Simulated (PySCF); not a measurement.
Molecule: `ClC1(Cl)CC1`, C₃H₄Cl₂.

Mapped SMILES: `[Cl:1][C:2]1([Cl:3])[CH2:4][CH2:5]1`. Hydrogens are named by the atom that carries them.

Spin–spin couplings on one PBE0-D3(BJ)/def2-SVP geometry, PySCF 2.14.0 with density-fitted response routines, gas phase, non-relativistic, equivalent pairs averaged; isotopes 13C; basis pcJ-1.

Reference values (Hz): 1J(C2,C4) = 16.6 (measured; liquid or solution; F. J. Weigert, PhD thesis, Caltech 1968 (Carbon-13 magnetic resonance spectroscopy)).

**Question.** How do the couplings (Hz) change with the functional? Times are CPU seconds on 1 thread of an Arm Neoverse V1, shared host.

**Answer.** 
| functional | functions | 1J(C2,C4) | abs. error | core-s |
| --- | --- | --- | --- | --- |
| HF | 183 | 44.7 | 28.2 | 24 |
| LDA | 183 | 5.9 | 10.7 | 15 |
| PBE | 183 | 12.9 | 3.6 | 24 |
| KT2 | 183 | 4.2 | 12.4 | 26 |
| B3LYP | 183 | 18.0 | 1.4 | 29 |
| PBE0 | 183 | 17.5 | 1.0 | 36 |
| B97-2 | 183 | 16.2 | 0.3 | 35 |
| BHandHLYP | 183 | 25.9 | 9.4 | 38 |
| CAM-B3LYP | 183 | 18.6 | 2.1 | 47 |

Errors compare magnitudes, without vibrational corrections. Closest: B97-2; furthest: HF.
